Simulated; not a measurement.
# C₃H₃NO: one molecule under many settings

How do the results and run time of C₃H₃NO respond when the settings are drawn wide?

The runs use an electronic-structure code, Gaussian basis; the settings change from run to run.

## (1) The relaxed structure

The structure was relaxed beforehand with PBE0-D4 in a triple-zeta def2 set.

SMILES `CC(=O)C#N`, 8 atoms, charge 0, spin multiplicity 1.

Atoms are counted from 1 here; the program's logs count them from 0.

Bond lengths: C1–C2 1.492 Å, C1–H6 1.094 Å, C1–H7 1.088 Å, C1–H8 1.094 Å, C2–O3 1.199 Å, C2–C4 1.479 Å, C4–N5 1.150 Å. Angles: C2–C1–H6 109.6°, C2–C1–H7 109.7°, C2–C1–H8 109.6°, H6–C1–H7 110.5°, H6–C1–H8 106.9°, H7–C1–H8 110.5°, C1–C2–O3 125.7°, C1–C2–C4 114.6°, O3–C2–C4 119.6°, C2–C4–N5 178.9°.

## (2) RPBE/def2-TZVPD

Options: charge -1, multiplicity 2, restricted open-shell orbitals, D3(BJ) dispersion.

Input file in.yaml:

```yaml
crystal:
  periodic: [false, false, false]
  atoms:
    - {symbol: C, position_ang: [-0.352172, -0.578461, 0.699419]}
    - {symbol: C, position_ang: [0.632065, 0.005183, -0.258623]}
    - {symbol: O, position_ang: [1.773682, -0.338072, -0.385391]}
    - {symbol: C, position_ang: [0.099577, 1.098384, -1.099819]}
    - {symbol: N, position_ang: [-0.333509, 1.946527, -1.744396]}
    - {symbol: H, position_ang: [-0.726414, 0.204798, 1.364658]}
    - {symbol: H, position_ang: [0.121209, -1.371896, 1.274297]}
    - {symbol: H, position_ang: [-1.214449, -0.966452, 0.149866]}
basis:
  gaussian: {orbitals: def2-TZVPD}
total_charge: -1
magnetization: {spin_polarized: false, initial_magnetization: 1}
hamiltonian: {xc: {name: RPBE}, dispersion: d3bj}
output: {forces: true}
```

Started as:

```sh
> dft run in.yaml --threads 2 --pin off --events-out ev --progress --plain --max-ram 32768MiB --backend cpu
```

What it wrote (excerpt; [...] marks lines left out):

```text
Functional definition: RPBE
  name "RPBE"
  cite "Hammer, Hansen & Nørskov, Phys. Rev. B 59, 7413 (1999) doi:10.1103/PhysRevB.59.7413"
  cite "Perdew, Burke & Ernzerhof, Phys. Rev. Lett. 77, 3865 (1996) doi:10.1103/PhysRevLett.77.3865"
[...]
1038 factors; their error is unknown
[...]
mean field -6699.08877911 eV, -246.1869718267 hartree, gradient 1.6e-5 eV, S^2 0.750000; 8 other end points of the search recorded, 0 dependent functions left out
[...]
reference -6699.08882884 eV, -246.1869736543 hartree; 19, 18 occupied and 196, 197 virtual orbitals, 1038 factors
Total energy: -6699.84384131 eV, -246.2147198508 hartree
Atom 0 at    -0.352172    -0.578461     0.699419 Å, force    -0.337970     0.161993    -0.020143 eV/Å
Atom 1 at     0.632065     0.005183    -0.258623 Å, force    -5.345584     3.355755    -1.095025 eV/Å
Atom 2 at     1.773682    -0.338072    -0.385391 Å, force     6.396274    -2.300047    -0.346065 eV/Å
Atom 3 at     0.099577     1.098384    -1.099819 Å, force     1.618010    -4.284647     3.484918 eV/Å
Atom 4 at    -0.333509     1.946527    -1.744396 Å, force    -1.722321     3.566717    -2.750315 eV/Å
Atom 5 at    -0.726414     0.204798     1.364658 Å, force    -0.261812     0.146112     0.510488 eV/Å
Atom 6 at     0.121209    -1.371896     1.274297 Å, force     0.124647    -0.288745     0.228166 eV/Å
Atom 7 at    -1.214449    -0.966452     0.149866 Å, force    -0.471242    -0.357138    -0.012024 eV/Å
Dipole moment:    -0.300351    -0.431213     0.536432 e Å
```

Wall time 16 s (2 threads of AMD EPYC 7R13, shared host); peak memory 0.61 GiB.

Largest force 6.806 eV/Å.

## (3) r2SCANh/6-31G*

Set apart from the defaults: unrestricted orbitals, D3(BJ) dispersion, the search for lower states set to light.

in.yaml: that of step 2 with these lines changed.

```diff
@@ -12,6 +12,6 @@
 basis:
-  gaussian: {orbitals: def2-TZVPD}
-total_charge: -1
-magnetization: {spin_polarized: false, initial_magnetization: 1}
-hamiltonian: {xc: {name: RPBE}, dispersion: d3bj}
+  gaussian: {orbitals: "6-31G*"}
+magnetization: {spin_polarized: true, initial_magnetization: 0}
+hamiltonian: {xc: {name: r2SCANh}, dispersion: d3bj}
+scf: {lower_state_search: light}
 output: {forces: true}
```

Same command.

What it wrote (excerpt; [...] marks lines left out):

```text
Warning: the engine holds no damping parameters fitted to this dispersion correction and functional, so the run takes those fitted to r2scanh beside the three-body term, which d3bj leaves out (hamiltonian.dispersion, under Limitations)
Functional definition: r2SCANh
  name "r2SCANh"
  cite "Bursch, Neugebauer, Ehlert & Grimme, J. Chem. Phys. 156, 134105 (2022) doi:10.1063/5.0086040"
  cite "Furness, Kaplan, Ning, Perdew & Sun, J. Phys. Chem. Lett. 11, 8208 (2020) doi:10.1021/acs.jpclett.0c02405"
  cite "Furness, Kaplan, Ning, Perdew & Sun, J. Phys. Chem. Lett. 11, 9248 (2020) doi:10.1021/acs.jpclett.0c03077"
  parent r2scan
[...]
792 factors; integrals over basis functions are off by at most 1.0e-3 eV
[...]
mean field -6691.50677012 eV, -245.9083381358 hartree, gradient 3.6e-5 eV, S^2 0.000000; 0 other end points of the search recorded, 0 dependent functions left out
[...]
reference -6691.50677500 eV, -245.9083383150 hartree; 18, 18 occupied and 63, 63 virtual orbitals, 792 factors
Total energy: -6691.54747994 eV, -245.9098341939 hartree
Atom 0 at    -0.352172    -0.578461     0.699419 Å, force    -0.115020    -0.002075     0.048329 eV/Å
Atom 1 at     0.632065     0.005183    -0.258623 Å, force    -0.556541     0.210254     0.020301 eV/Å
Atom 2 at     1.773682    -0.338072    -0.385391 Å, force     0.837569    -0.257356    -0.087731 eV/Å
Atom 3 at     0.099577     1.098384    -1.099819 Å, force     0.439596    -0.989330     0.778382 eV/Å
Atom 4 at    -0.333509     1.946527    -1.744396 Å, force    -0.534913     1.099739    -0.846533 eV/Å
Atom 5 at    -0.726414     0.204798     1.364658 Å, force    -0.037864     0.029244     0.061376 eV/Å
Atom 6 at     0.121209    -1.371896     1.274297 Å, force     0.033749    -0.050990     0.035673 eV/Å
Atom 7 at    -1.214449    -0.966452     0.149866 Å, force    -0.066576    -0.039487    -0.009798 eV/Å
Dipole moment:    -0.322497    -0.386708     0.502548 e Å
```

It took 2.9 s on 2 threads of AMD EPYC 7R13, shared host.

Largest force 1.487 eV/Å, dipole 3.42 D, ⟨S²⟩ 0.000.

## (4) B2GP-PLYP/6-31G*

This run has a point charge of 1.00 e beside it, the search for lower states set to off.

in.yaml: that of step 3 with these lines changed.

```diff
@@ -12,6 +12,4 @@
 basis:
-  gaussian: {orbitals: "6-31G*"}
-magnetization: {spin_polarized: true, initial_magnetization: 0}
-hamiltonian: {xc: {name: r2SCANh}, dispersion: d3bj}
-scf: {lower_state_search: light}
-output: {forces: true}
+  gaussian: {orbitals: "6-31G*", point_charges: [{charge: 1.00, position_ang: [4.880, -0.148, 0.469]}]}
+hamiltonian: {xc: {name: B2GP-PLYP}}
+scf: {lower_state_search: off}
```

Same command.

What it wrote (excerpt; [...] marks lines left out):

```text
Functional definition: B2GP-PLYP
  name "B2GP-PLYP"
  cite "Karton, Tarnopolsky, Lamère, Schatz & Martin, J. Phys. Chem. A 112, 12868 (2008) doi:10.1021/jp801805p"
  cite "Becke, Phys. Rev. A 38, 3098 (1988) doi:10.1103/PhysRevA.38.3098"
  cite "Lee, Yang & Parr, Phys. Rev. B 37, 785 (1988) doi:10.1103/PhysRevB.37.785"
[...]
792 factors; integrals over basis functions are off by at most 1.0e-3 eV
[...]
mean field -6679.76113916 eV, -245.4766941594 hartree, gradient 9.7e-6 eV, S^2 0.000000; 0 other end points of the search recorded, 0 dependent functions left out
5 core orbitals not correlated: weight in the atoms' cores, before any rotation towards them, 1.000 or more for the frozen orbitals, at most 0.000 for the correlated occupied ones
reference -6679.76121763 eV, -245.4766970432 hartree; 13, 13 occupied and 63, 63 virtual orbitals, 792 factors
second order -22.52914166 eV of doubles, -0.00000000 eV of singles
Total energy: -6687.87170863 eV, -245.7747520898 hartree
Checks for a lower state left out: stability, starts, cluster_reference, orbital_swaps, neighbouring_geometries, increment
```

Run time: 0.86 s. Hardware: 2 threads of AMD EPYC 7R13, shared host.

## (5) wB97M-V/6-31G*

in.yaml: that of step 4 with these lines changed.

```diff
@@ -12,4 +12,4 @@
 basis:
-  gaussian: {orbitals: "6-31G*", point_charges: [{charge: 1.00, position_ang: [4.880, -0.148, 0.469]}]}
-hamiltonian: {xc: {name: B2GP-PLYP}}
-scf: {lower_state_search: off}
+  gaussian: {orbitals: "6-31G*"}
+hamiltonian: {xc: {name: wB97M-V}}
+output: {forces: true}
```

The command is unchanged.

What it wrote (excerpt; [...] marks lines left out):

```text
Functional definition: wB97M-V
  name "wB97M-V"
  cite "Mardirossian & Head-Gordon, J. Chem. Phys. 144, 214110 (2016) doi:10.1063/1.4952647"
  cite "Becke, J. Chem. Phys. 107, 8554 (1997) doi:10.1063/1.475007"
  cite "Vydrov & Van Voorhis, J. Chem. Phys. 133, 244103 (2010) doi:10.1063/1.3521275"
  # Of w^i u^j: cxij and so on, Table III.
[...]
  gx(w, u) = 1 - cx + cx01*u + cx10*w
  gss(w, u) = css00 + css04*u^4 + css10*w + css20*w^2 + css43*w^4*u^3
  gos(w, u) = cos00 + cos10*w + (cos20 + cos21*u)*w^2 + (cos60 + cos61*u)*w^6
[...]
      + integral(e_c_pw_mod_opposite_spin*gos(b97_w_opposite, b97_u_opposite)) + vv10(b, c)
792 factors; integrals over basis functions are off by at most 1.0e-3 eV
189 factors; integrals over basis functions are off by at most 5.3e-6 eV
[...]
mean field -6693.47950257 eV, -245.9808347161 hartree, gradient 4.5e-5 eV, S^2 0.000000; 0 other end points of the search recorded, 0 dependent functions left out
[...]
reference -6693.47952582 eV, -245.9808355703 hartree; 18, 18 occupied and 63, 63 virtual orbitals, 792 factors
Total energy: -6693.47952582 eV, -245.9808355703 hartree
Atom 0 at    -0.352172    -0.578461     0.699419 Å, force    -0.213264    -0.043439     0.127795 eV/Å
Atom 1 at     0.632065     0.005183    -0.258623 Å, force    -0.303274     0.048425     0.074810 eV/Å
Atom 2 at     1.773682    -0.338072    -0.385391 Å, force     0.693364    -0.219538    -0.066367 eV/Å
Atom 3 at     0.099577     1.098384    -1.099819 Å, force     0.227158    -0.453011     0.346139 eV/Å
Atom 4 at    -0.333509     1.946527    -1.744396 Å, force    -0.376180     0.752977    -0.575646 eV/Å
Atom 5 at    -0.726414     0.204798     1.364658 Å, force    -0.014278     0.033102     0.072233 eV/Å
Atom 6 at     0.121209    -1.371896     1.274297 Å, force     0.038698    -0.060689     0.043002 eV/Å
Atom 7 at    -1.214449    -0.966452     0.149866 Å, force    -0.052226    -0.057826    -0.021966 eV/Å
Dipole moment:    -0.312306    -0.380076     0.492056 e Å
```

Run time: 3.7 s. Hardware: 2 threads of AMD EPYC 7R13, shared host.

Largest force 1.020 eV/Å, dipole 3.34 D.

## (6) B3LYP5/pcseg-2

Options: the search for lower states set to off.

in.yaml: that of step 5 with these lines changed.

```diff
@@ -12,4 +12,5 @@
 basis:
-  gaussian: {orbitals: "6-31G*"}
-hamiltonian: {xc: {name: wB97M-V}}
+  gaussian: {orbitals: pcseg-2}
+hamiltonian: {xc: {name: B3LYP5}}
+scf: {lower_state_search: off}
 output: {forces: true}
```

Launched as before.

What it wrote (excerpt; [...] marks lines left out):

```text
Functional definition: B3LYP5
  name "B3LYP5"
  cite "Stephens, Devlin, Chabalowski & Frisch, J. Phys. Chem. 98, 11623 (1994) doi:10.1021/j100096a001"
  cite "Becke, Phys. Rev. A 38, 3098 (1988) doi:10.1103/PhysRevA.38.3098"
  cite "Lee, Yang & Parr, Phys. Rev. B 37, 785 (1988) doi:10.1103/PhysRevB.37.785"
  cite "Vosko, Wilk & Nusair, Can. J. Phys. 58, 1200 (1980) doi:10.1139/p80-159"
[...]
942 factors; their error is unknown
[...]
mean field -6694.91276388 eV, -246.0335060978 hartree, gradient 5.5e-6 eV, S^2 0.000000; 0 other end points of the search recorded, 0 dependent functions left out
[...]
reference -6694.91301313 eV, -246.0335152577 hartree; 18, 18 occupied and 174, 174 virtual orbitals, 942 factors
Total energy: -6694.91301313 eV, -246.0335152577 hartree
Atom 0 at    -0.352172    -0.578461     0.699419 Å, force    -0.147489    -0.109556     0.165039 eV/Å
Atom 1 at     0.632065     0.005183    -0.258623 Å, force    -0.148524     0.114117    -0.050552 eV/Å
Atom 2 at     1.773682    -0.338072    -0.385391 Å, force     0.353138    -0.121077    -0.024906 eV/Å
Atom 3 at     0.099577     1.098384    -1.099819 Å, force    -0.035886     0.078975    -0.061630 eV/Å
Atom 4 at    -0.333509     1.946527    -1.744396 Å, force    -0.017759     0.049578    -0.040767 eV/Å
Atom 5 at    -0.726414     0.204798     1.364658 Å, force     0.009029    -0.046175    -0.011747 eV/Å
Atom 6 at     0.121209    -1.371896     1.274297 Å, force    -0.041657     0.031919    -0.014001 eV/Å
Atom 7 at    -1.214449    -0.966452     0.149866 Å, force     0.029148     0.002220     0.038563 eV/Å
Dipole moment:    -0.347122    -0.395453     0.520848 e Å
Checks for a lower state left out: stability, starts, cluster_reference, orbital_swaps, neighbouring_geometries, increment
```

It took 2.4 s on 2 threads of AMD EPYC 7R13, shared host.

Largest force 0.374 eV/Å, dipole 3.56 D.

(Continued in part 2 of 2.)
